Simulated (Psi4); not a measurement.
**C3H4 (propyne): B3LYP/6-31G(d) (Cartesian functions)**

Aim: the vertical singlet–triplet gap of C3H4 (propyne) at B3LYP/6-31G* (Cartesian functions), from 2 runs. 

Program for the calculation: Psi4 1.11.

4 further runs of the same task are left out: 2 that didn't finish, 2 set aside as unsound or not needed.

**Experimental background.**

From NIST CCCBDB, for the gas: dipole moment 0.78 D.

The runs below are set against these values where they give the same quantity.

## Step 1: The structure to begin with

C3H4: 7 atoms, total charge 0, spin state singlet. As SMILES, `C#CC`. Geometry: relaxed at PBE0-D4/def2-TZVP.

Bond lengths: C1–C2 1.200 Å, C2–C3 1.449 Å, C1–H4 1.064 Å, C3–H5 1.093 Å, C3–H6 1.093 Å, C3–H7 1.093 Å. Angles: C1–C2–C3 180.0°, C2–C1–H4 180.0°, C2–C3–H5 110.9°, C2–C3–H6 110.9°, C2–C3–H7 110.9°, H5–C3–H6 108.0°, H5–C3–H7 108.0°, H6–C3–H7 108.0°.

## Step 2: Energy and gradient at B3LYP/6-31G(d) (Cartesian functions)

Contents of c3h4.inp:

```
memory 1600 MB

molecule molecule1 {
  0 1
  C     -1.347190    -0.669570    -0.791960
  C     -0.396330    -0.196990    -0.233110
  C      0.752130     0.373790     0.442180
  H     -2.190260    -1.088470    -1.287720
  H      1.261230     1.096880    -0.199350
  H      0.449670     0.887820     1.357540
  H      1.470770    -0.403460     0.712420
  symmetry c1
  no_reorient
  no_com
}

set globals {
  puream               false
  e_convergence        1e-09
  d_convergence        1e-08
  scf_type             pk
  dft_radial_points    99
  dft_spherical_points 590
}

e_tot, wfn = gradient('b3lyp/6-31G*', return_wfn=True)
oeprop(wfn, 'DIPOLE', 'LOWDIN_CHARGES', 'MAYER_INDICES', title='B3LYP')
```

The run is started by

```
$ psi4 c3h4.inp c3h4.out -n 1
```

c3h4.out:

```text
[...]
  Running in c1 symmetry.
[...]
  Nuclear repulsion =   58.945343781628985
[...]
  Multiplicity = 1
[...]
  Nalpha       = 11
  Nbeta        = 11
[...]
    Number of basis functions: 53
[...]
   @RKS iter   1:  -116.42583051138105   -3.69972e-01   1.20131e-02 DIIS/ADIIS
[...]
   @RKS iter  10:  -116.65302031901638   -2.25953e-12   1.75955e-09 DIIS
[...]
    Orbital Energies [Eh]
    ---------------------
    Doubly Occupied:
       1A    -10.204219     2A    -10.181245     3A    -10.169442
       4A     -0.776316     5A     -0.695504     6A     -0.523811
       7A     -0.449917     8A     -0.431043     9A     -0.431043
      10A     -0.259903    11A     -0.259903
[...]
  @RKS Final Energy:  -116.65302031901638
   => Energetics <=
    Nuclear Repulsion Energy =             58.9453437816289849
    One-Electron Energy =                -272.1238428507973595
    Two-Electron Energy =                 110.8512323587134887
    DFT Exchange-Correlation Energy =     -14.3257536085614969
    Empirical Dispersion Energy =           0.0000000000000000
    VV10 Nonlocal Energy =                  0.0000000000000000
    Total Energy =                       -116.6530203190163775
[...]
  -Total Gradient:
     Atom            X                  Y                   Z
    ------   -----------------  -----------------  -----------------
       1        0.011245918460     0.005585986230     0.006620269839
       2       -0.005749550270    -0.002857474302    -0.003390621807
       3       -0.001864415311    -0.000927802168    -0.001089688556
       4        0.001258077287     0.000627499144     0.000736878331
       5       -0.002046500394    -0.001992315855     0.000749647895
       6       -0.000360109203    -0.001559836764    -0.002483726151
       7       -0.002483424960     0.001123976319    -0.001142855537
[...]
 Multipole Moments:
 ------------------------------------------------------------------------------------
     Multipole            Electronic (a.u.)      Nuclear  (a.u.)        Total (a.u.)
 ------------------------------------------------------------------------------------
 L = 1.  Multiply by 2.5417464519 to convert [e a0] to [Debye]
 Dipole X            :          9.5797009           -9.3672401            0.2124608
 Dipole Y            :          4.7616358           -4.6560017            0.1056341
 Dipole Z            :          5.6323926           -5.5075123            0.1248803
 Magnitude           :                                                    0.2681292
[...]
```

Run time: 13 s. Hardware: 1 thread of Intel Xeon at 2.70GHz, shared host; peak memory 0.8 GiB.

## Step 3: The triplet: a single-point energy at UB3LYP/6-31G(d) (Cartesian functions)

Contents of c3h4.xyz:

```xyz
7
C3H4
C     -1.347190    -0.669570    -0.791960
C     -0.396330    -0.196990    -0.233110
C      0.752130     0.373790     0.442180
H     -2.190260    -1.088470    -1.287720
H      1.261230     1.096880    -0.199350
H      0.449670     0.887820     1.357540
H      1.470770    -0.403460     0.712420
```

Contents of job.py:

```python
import psi4

psi4.set_memory('1600 MB')
psi4.set_num_threads(1)
psi4.set_output_file('psi4.out', False)

with open('c3h4.xyz') as f:
    atoms = ''.join(f.readlines()[2:])
molecule = psi4.geometry('0 3\n' + atoms + 'symmetry c1\nno_reorient\nno_com')

options = {'basis': '6-31G*', 'reference': 'uks', 'puream': False, 'e_convergence': 1e-09, 'd_convergence': 1e-08, 'scf_type': 'pk', 'dft_radial_points': 99, 'dft_spherical_points': 590, 'maxiter': 100}
psi4.set_options(options)

E = psi4.energy('B3LYP')
print('E =', round(E, 9))
for k, v in sorted(psi4.core.scalar_variables().items()):
    print(f'{k:45s} {v:18.10f}')
```

The run is started by

```
$ python job.py
```

psi4.out:

```text
[...]
  Running in c1 symmetry.
[...]
  Nuclear repulsion =   58.945343781628985
[...]
  Multiplicity = 3
[...]
  Nalpha       = 12
  Nbeta        = 10
[...]
    Number of basis functions: 53
[...]
   @UKS iter   1:  -116.21305979958244   -1.57201e-01   1.15532e-02 DIIS/ADIIS
[...]
   @UKS iter  57:  -116.43762597484758    1.12266e-11   5.55249e-09 DIIS
[...]
   @S^2 Observed:                2.005909437E+00
[...]
    Orbital Energies [Eh]
    ---------------------
    Alpha Occupied:
       1A    -10.201975     2A    -10.190862     3A    -10.188021
       4A     -0.804870     5A     -0.718777     6A     -0.536918
       7A     -0.455915     8A     -0.439537     9A     -0.429285
      10A     -0.330865    11A     -0.286684    12A     -0.051351
    Alpha Virtual:
      13A      0.049616    14A      0.109341    15A      0.127277
      16A      0.176832    17A      0.183985    18A      0.236061
      19A      0.393885    20A      0.443202    21A      0.493802
      22A      0.514533    23A      0.607194    24A      0.623609
      25A      0.693532    26A      0.716078    27A      0.758612
[...]
  @UKS Final Energy:  -116.43762597484758
   => Energetics <=
    Nuclear Repulsion Energy =             58.9453437816289849
    One-Electron Energy =                -271.7201878122938297
    Two-Electron Energy =                 110.6962937867619559
    DFT Exchange-Correlation Energy =     -14.3590757309446992
    Empirical Dispersion Energy =           0.0000000000000000
    VV10 Nonlocal Energy =                  0.0000000000000000
    Total Energy =                       -116.4376259748475775
[...]
 Multipole Moments:
 ------------------------------------------------------------------------------------
     Multipole            Electronic (a.u.)      Nuclear  (a.u.)        Total (a.u.)
 ------------------------------------------------------------------------------------
 L = 1.  Multiply by 2.5417464519 to convert [e a0] to [Debye]
 Dipole X            :          9.4816538           -9.3672401            0.1144137
 Dipole Y            :          4.6900401           -4.6560017            0.0340384
 Dipole Z            :          5.5389889           -5.5075123            0.0314766
 Magnitude           :                                                    0.1234499
[...]
```

The script printed:

```text
E = -116.437625975
CURRENT ENERGY                                   -116.4376259748
CURRENT REFERENCE ENERGY                         -116.4376259748
DD SOLVATION ENERGY                                 0.0000000000
DFT FUNCTIONAL TOTAL ENERGY                      -116.4376259748
DFT TOTAL ENERGY                                 -116.4376259748
DFT VV10 ENERGY                                     0.0000000000
DFT XC ENERGY                                     -14.3590757309
GRID ELECTRONS ALPHA                               11.9999999561
GRID ELECTRONS BETA                                10.0000000011
GRID ELECTRONS TOTAL                               21.9999999572
NUCLEAR REPULSION ENERGY                           58.9453437816
ONE-ELECTRON ENERGY                              -271.7201878123
PCM POLARIZATION ENERGY                             0.0000000000
PE ENERGY                                           0.0000000000
SCF ITERATION ENERGY                             -116.4376259748
SCF ITERATIONS                                     57.0000000000
SCF TOTAL ENERGY                                 -116.4376259748
TWO-ELECTRON ENERGY                               110.6962937868
XC GRID RADIAL POINTS                              99.0000000000
XC GRID SPHERICAL POINTS                          590.0000000000
XC GRID TOTAL POINTS                           386222.0000000000
```

Run time: 64 s. Hardware: 1 thread of Intel Xeon at 2.70GHz, shared host; peak memory 0.8 GiB.

## Step 4: Summary of results

Level: B3LYP/6-31G* (Cartesian functions).

```
                                        quantity          value
                           singlet: total energy  -116.65302 Eh
                          singlet: dipole moment         0.68 D
                            singlet: HOMO energy       -7.07 eV
                            singlet: LUMO energy        1.75 eV
                          singlet: HOMO–LUMO gap        8.83 eV
               singlet: largest force on an atom     0.730 eV/Å
                           triplet: total energy  -116.43763 Eh
                          triplet: dipole moment         0.31 D
     triplet: HOMO energy (highest over α and β)       -1.40 eV
                                   triplet: ⟨S²⟩          2.006
vertical energy of the triplet above the singlet       5.861 eV
```

**Reading.** At this shape the triplet lies 5.86 eV (135 kcal/mol) above the singlet. The largest force (singlet) is 0.73 eV/Å: the shape isn't a stationary point for this species at this level. At B3LYP/6-31G*: Experiment gives 0.78 D for the dipole moment (NIST CCCBDB), so the computed value is 0.10 D (13 %) too low.
